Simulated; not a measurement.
**C2H3ClO2: a spread of methods and bases**

Aim: run C2H3ClO2 under a spread of inputs, and see what each costs and gives.

Method: the settings change from run to run; program: unnamed code, Gaussian basis.

### 1 The molecule

The structure was relaxed beforehand with PBE0-D4 in a triple-zeta def2 set.

SMILES `OC(O)=CCl`, 8 atoms, charge 0, spin multiplicity 1.

Atoms are counted from 1 here; the program's logs count them from 0.

Bond lengths: O1–C2 1.337 Å, O1–H6 0.963 Å, C2–O3 1.340 Å, C2–C4 1.334 Å, O3–H7 0.968 Å, C4–Cl5 1.726 Å, C4–H8 1.076 Å. Angles: C2–O1–H6 108.0°, O1–C2–O3 112.6°, O1–C2–C4 122.0°, O3–C2–C4 125.4°, C2–O3–H7 108.0°, C2–C4–Cl5 119.4°, C2–C4–H8 123.3°, Cl5–C4–H8 117.3°.

Coordinates:

```xyz
8

O    -1.47351    0.48920   -0.50830
C    -0.22781    0.16467   -0.14811
O     0.68464    1.03112   -0.60886
C     0.03619   -0.91460    0.59094
Cl    1.67065   -1.26961    1.01620
H    -1.43065    1.29720   -1.03101
H     1.55651    0.73474   -0.31095
H    -0.72392   -1.58982    0.94429
```

### 2 BHLYP/6-31G

Options: the search for lower states set to full.

File in.yaml:

```yaml
crystal:
  periodic: [false, false, false]
  atoms:
    - {symbol: O, position_ang: [-1.473506, 0.489196, -0.508296]}
    - {symbol: C, position_ang: [-0.227814, 0.164667, -0.148112]}
    - {symbol: O, position_ang: [0.684641, 1.031123, -0.608857]}
    - {symbol: C, position_ang: [0.036186, -0.914598, 0.590942]}
    - {symbol: Cl, position_ang: [1.670653, -1.269615, 1.016196]}
    - {symbol: H, position_ang: [-1.430650, 1.297199, -1.031009]}
    - {symbol: H, position_ang: [1.556512, 0.734745, -0.310952]}
    - {symbol: H, position_ang: [-0.723923, -1.589817, 0.944289]}
basis:
  gaussian: {orbitals: 6-31G}
hamiltonian: {xc: {name: BHLYP}}
scf: {lower_state_search: full}
```

Run with:

```
$ dft run in.yaml --threads 2 --pin off --events-out ev --progress --plain --max-ram 4352MiB
```

The log of the run:

```text
Functional definition: BHLYP
  name "BHLYP"
  cite "Becke, J. Chem. Phys. 98, 1372 (1993) doi:10.1063/1.464304"
  cite "Becke, Phys. Rev. A 38, 3098 (1988) doi:10.1103/PhysRevA.38.3098"
  cite "Lee, Yang & Parr, Phys. Rev. B 37, 785 (1988) doi:10.1103/PhysRevB.37.785"
  parameter a = 0.5
  exchange = (1 - a)*b88_x + a*exact_x
  correlation = lyp_c
641 factors; integrals over basis functions are off by at most 2.3e-4 eV
mean field evaluation 1: about -18728.6044 eV, gradient 4.1e1 eV
mean field evaluation 2: about -18728.5997 eV, gradient 4.1e1 eV
mean field evaluation 4: about -18731.6823 eV, gradient 3.0e0 eV
mean field evaluation 8: about -18731.7020 eV, gradient 1.0e-1 eV
mean field evaluation 16: about -18731.7020 eV, gradient 2.4e-5 eV
mean field -18731.70203652 eV, -688.3773530384 hartree, gradient 2.4e-5 eV, S^2 0.000000; 0 other end points of the search recorded, 0 dependent functions left out
reference -18731.70215702 eV, -688.3773574668 hartree; 24, 24 occupied and 31, 31 virtual orbitals, 641 factors
Total energy: -18731.70215702 eV, -688.3773574668 hartree
```

It took 0.8 s on 2 threads of Arm Neoverse V2, shared host.

### 3 B2GP-PLYP/def2-TZVP

Set apart from the defaults: the search for lower states set to full.

Edit in.yaml of step 2 so:

```diff
@@ -12,4 +12,5 @@
 basis:
-  gaussian: {orbitals: 6-31G}
-hamiltonian: {xc: {name: BHLYP}}
+  gaussian: {orbitals: def2-TZVP}
+hamiltonian: {xc: {name: B2GP-PLYP}}
 scf: {lower_state_search: full}
+output: {forces: true}
```

The command is unchanged.

The log of the run:

```text
Functional definition: B2GP-PLYP
  name "B2GP-PLYP"
  cite "Karton, Tarnopolsky, Lamère, Schatz & Martin, J. Phys. Chem. A 112, 12868 (2008) doi:10.1021/jp801805p"
  cite "Becke, Phys. Rev. A 38, 3098 (1988) doi:10.1103/PhysRevA.38.3098"
  cite "Lee, Yang & Parr, Phys. Rev. B 37, 785 (1988) doi:10.1103/PhysRevB.37.785"
  parameter a = 0.65
  parameter c = 0.36
  exchange = (1 - a)*b88_x + a*exact_x
  correlation = (1 - c)*lyp_c + c*(mp2_os + mp2_ss)
1182 factors; integrals over basis functions are off by at most 1.2e-3 eV
mean field evaluation 1: about -18716.7425 eV, gradient 4.5e1 eV
mean field evaluation 2: about -18716.9776 eV, gradient 4.5e1 eV
mean field evaluation 4: about -18720.4371 eV, gradient 3.5e0 eV
mean field evaluation 8: about -18720.4677 eV, gradient 7.8e-2 eV
mean field evaluation 16: about -18720.4677 eV, gradient 1.4e-4 eV
mean field -18720.46767509 eV, -687.9644978708 hartree, gradient 7.2e-6 eV, S^2 0.000000; 0 other end points of the search recorded, 0 dependent functions left out
9 core orbitals not correlated: weight in the atoms' cores, before any rotation towards them, 1.000 or more for the frozen orbitals, at most 0.000 for the correlated occupied ones
reference -18720.46778384 eV, -687.9645018672 hartree; 15, 15 occupied and 155, 155 virtual orbitals, 1182 factors
second order -30.25374314 eV of doubles, -0.00000000 eV of singles
the calculation of the forces begins
Total energy: -18731.35913137 eV, -688.3647515065 hartree
Atom 0 at    -1.473506     0.489196    -0.508296 Å, force    -0.181778     0.050621    -0.054152 eV/Å
Atom 1 at    -0.227814     0.164667    -0.148112 Å, force     0.040168    -0.183045     0.123518 eV/Å
Atom 2 at     0.684641     1.031123    -0.608857 Å, force     0.153784     0.118939    -0.059170 eV/Å
Atom 3 at     0.036186    -0.914598     0.590942 Å, force    -0.252197    -0.060680     0.010371 eV/Å
Atom 4 at     1.670653    -1.269615     1.016196 Å, force     0.181748    -0.061306     0.061658 eV/Å
Atom 5 at    -1.430650     1.297199    -1.031009 Å, force    -0.011775     0.007205    -0.006255 eV/Å
Atom 6 at     1.556512     0.734745    -0.310952 Å, force    -0.008874     0.038648    -0.026562 eV/Å
Atom 7 at    -0.723923    -1.589817     0.944289 Å, force     0.078925     0.089618    -0.049406 eV/Å
Dipole moment:    -0.003020     0.259684    -0.169681 e Å
```

Wall time 13 s (2 threads of Arm Neoverse V2, shared host); peak memory 0.58 GiB.

Largest force 0.260 eV/Å, dipole 1.49 D.

### 4 B3LYP5/def2-mTZVP

Options: atoms shaken by 0.15 Å, a grid of angular degree 47.

File in.yaml:

```yaml
crystal:
  periodic: [false, false, false]
  atoms:
    - {symbol: O, position_ang: [-1.283471, 0.242690, -0.505692]}
    - {symbol: C, position_ang: [-0.348122, 0.323072, 0.030728]}
    - {symbol: O, position_ang: [0.664422, 1.195041, -0.650145]}
    - {symbol: C, position_ang: [0.131680, -0.830545, 0.450181]}
    - {symbol: Cl, position_ang: [1.662796, -1.332454, 1.055199]}
    - {symbol: H, position_ang: [-1.516362, 1.154632, -0.924111]}
    - {symbol: H, position_ang: [1.585890, 0.593739, -0.117021]}
    - {symbol: H, position_ang: [-0.831914, -1.528932, 0.924269]}
basis:
  gaussian: {orbitals: def2-mTZVP, final_grid: {core_spheres: 20, valence_spheres: 16, degree: 47}}
hamiltonian: {xc: {name: B3LYP5}}
```

Launched as before.

The log of the run:

```text
Functional definition: B3LYP5
  name "B3LYP5"
  cite "Stephens, Devlin, Chabalowski & Frisch, J. Phys. Chem. 98, 11623 (1994) doi:10.1021/j100096a001"
  cite "Becke, Phys. Rev. A 38, 3098 (1988) doi:10.1103/PhysRevA.38.3098"
  cite "Lee, Yang & Parr, Phys. Rev. B 37, 785 (1988) doi:10.1103/PhysRevB.37.785"
  cite "Vosko, Wilk & Nusair, Can. J. Phys. 58, 1200 (1980) doi:10.1139/p80-159"
  parameter a0 = 0.2
  parameter ax = 0.72
  parameter ac = 0.81
  exchange = (1 - a0 - ax)*slater_x + ax*b88_x + a0*exact_x
  correlation = (1 - ac)*vwn5_c + ac*lyp_c
1033 factors; their error is unknown
mean field evaluation 1: about -18721.5078 eV, gradient 7.1e1 eV
mean field evaluation 2: about -18704.9597 eV, gradient 1.1e2 eV
mean field evaluation 4: about -18730.5979 eV, gradient 1.2e1 eV
mean field evaluation 8: about -18730.8754 eV, gradient 2.2e-1 eV
mean field evaluation 16: about -18730.9250 eV, gradient 1.1e-4 eV
mean field -18730.92501206 eV, -688.3487979164 hartree, gradient 3.2e-5 eV, S^2 0.000000; 0 other end points of the search recorded, 0 dependent functions left out
reference -18730.92523456 eV, -688.3488060930 hartree; 24, 24 occupied and 93, 93 virtual orbitals, 1033 factors
Total energy: -18730.92523456 eV, -688.3488060930 hartree
```

Run time: 3 s. Hardware: 2 threads of Arm Neoverse V2, shared host.

### 5 revPBE/6-31G*

Options: unrestricted orbitals, density fitting with def2-universal-jkfit, the search for lower states set to full.

File in.yaml:

```yaml
crystal:
  periodic: [false, false, false]
  atoms:
    - {symbol: O, position_ang: [-1.473506, 0.489196, -0.508296]}
    - {symbol: C, position_ang: [-0.227814, 0.164667, -0.148112]}
    - {symbol: O, position_ang: [0.684641, 1.031123, -0.608857]}
    - {symbol: C, position_ang: [0.036186, -0.914598, 0.590942]}
    - {symbol: Cl, position_ang: [1.670653, -1.269615, 1.016196]}
    - {symbol: H, position_ang: [-1.430650, 1.297199, -1.031009]}
    - {symbol: H, position_ang: [1.556512, 0.734745, -0.310952]}
    - {symbol: H, position_ang: [-0.723923, -1.589817, 0.944289]}
basis:
  gaussian: {orbitals: "6-31G*", fitting: {mean_field: def2-universal-jkfit}}
magnetization: {spin_polarized: true, initial_magnetization: 0}
hamiltonian: {xc: {name: revPBE}}
scf: {lower_state_search: full}
output: {forces: true}
```

The command is unchanged.

The log of the run:

```text
Functional definition: revPBE
  name "revPBE"
  cite "Zhang & Yang, Phys. Rev. Lett. 80, 890 (1998) doi:10.1103/PhysRevLett.80.890"
  cite "Perdew, Burke & Ernzerhof, Phys. Rev. Lett. 77, 3865 (1996) doi:10.1103/PhysRevLett.77.3865"
  parameter kappa = 1.245
  parameter beta = 0.06672455060314922
  exchange = pbe_x(kappa = kappa, mu = beta*pi^2/3)
  correlation = pbe_c(beta = beta)
486 factors; integrals over basis functions are off by at most 7.7e-2 eV
mean field evaluation 1: about -18727.3530 eV, gradient 4.2e1 eV
mean field evaluation 2: about -18727.3527 eV, gradient 4.2e1 eV
mean field evaluation 4: about -18733.7034 eV, gradient 6.4e0 eV
mean field evaluation 8: about -18733.8791 eV, gradient 1.2e-1 eV
mean field evaluation 16: about -18733.8793 eV, gradient 3.0e-5 eV
mean field -18733.87933980 eV, -688.4573674583 hartree, gradient 3.0e-5 eV, S^2 0.000000; 0 other end points of the search recorded, 0 dependent functions left out
the calculation of the forces begins
reference -18733.87936638 eV, -688.4573684350 hartree; 24, 24 occupied and 61, 61 virtual orbitals, 486 factors
Total energy: -18733.87936638 eV, -688.4573684350 hartree
Atom 0 at    -1.473506     0.489196    -0.508296 Å, force    -1.194450    -0.438702     0.144939 eV/Å
Atom 1 at    -0.227814     0.164667    -0.148112 Å, force    -0.013753     0.179176    -0.119846 eV/Å
Atom 2 at     0.684641     1.031123    -0.608857 Å, force     0.137946     1.078300    -0.690994 eV/Å
Atom 3 at     0.036186    -0.914598     0.590942 Å, force    -0.223152    -0.702278     0.434814 eV/Å
Atom 4 at     1.670653    -1.269615     1.016196 Å, force     0.798678    -0.317947     0.302430 eV/Å
Atom 5 at    -1.430650     1.297199    -1.031009 Å, force     0.072198     0.658714    -0.421795 eV/Å
Atom 6 at     1.556512     0.734745    -0.310952 Å, force     0.682891    -0.184544     0.202114 eV/Å
Atom 7 at    -0.723923    -1.589817     0.944289 Å, force    -0.260358    -0.272719     0.148338 eV/Å
Dipole moment:    -0.020763     0.307180    -0.202899 e Å
```

Run time: 1.8 s. Hardware: 2 threads of Arm Neoverse V2, shared host.

Largest force 1.288 eV/Å, dipole 1.77 D, ⟨S²⟩ 0.000.

### 6 B97/aug-cc-pVDZ

Edit in.yaml of step 5 so:

```diff
@@ -12,6 +12,3 @@
 basis:
-  gaussian: {orbitals: "6-31G*", fitting: {mean_field: def2-universal-jkfit}}
-magnetization: {spin_polarized: true, initial_magnetization: 0}
-hamiltonian: {xc: {name: revPBE}}
-scf: {lower_state_search: full}
-output: {forces: true}
+  gaussian: {orbitals: aug-cc-pVDZ}
+hamiltonian: {xc: {name: B97}}
```

The command is unchanged.

The log of the run:

```text
Functional definition: B97
  name "B97"
  cite "Becke, J. Chem. Phys. 107, 8554 (1997) doi:10.1063/1.475007"
  parameter cx = 0.1943
  parameter cx0 = 0.8094
  parameter cx1 = 0.5073
  parameter cx2 = 0.7481
  parameter css0 = 0.1737
  parameter css1 = 2.3487
  parameter css2 = -2.4868
  parameter cos0 = 0.9454
  parameter cos1 = 0.7471
  parameter cos2 = -4.5961
  exchange = spin_sum(e_x_unif_s*poly(b97_u_x, cx0, cx1, cx2)) + cx*exact_x
  correlation = spin_sum(e_c_pw_same_spin*poly(b97_u_same, css0, css1, css2))
      + integral(e_c_pw_opposite_spin*poly(b97_u_opposite, cos0, cos1, cos2))
1327 factors; their error is unknown
mean field evaluation 1: about -18728.5211 eV, gradient 6.2e1 eV
mean field evaluation 2: about -18721.3699 eV, gradient 8.5e1 eV
mean field evaluation 4: about -18736.2088 eV, gradient 6.0e0 eV
mean field evaluation 8: about -18736.2916 eV, gradient 9.1e-2 eV
mean field evaluation 16: about -18736.3559 eV, gradient 2.4e-5 eV
mean field -18736.35590436 eV, -688.5483795272 hartree, gradient 2.4e-5 eV, S^2 0.000000; 0 other end points of the search recorded, 0 dependent functions left out
reference -18736.35594567 eV, -688.5483810452 hartree; 24, 24 occupied and 122, 122 virtual orbitals, 1327 factors
Total energy: -18736.35594567 eV, -688.5483810452 hartree
```

Wall time 6 s (2 threads of Arm Neoverse V2, shared host).

[end of part 1 of 2]
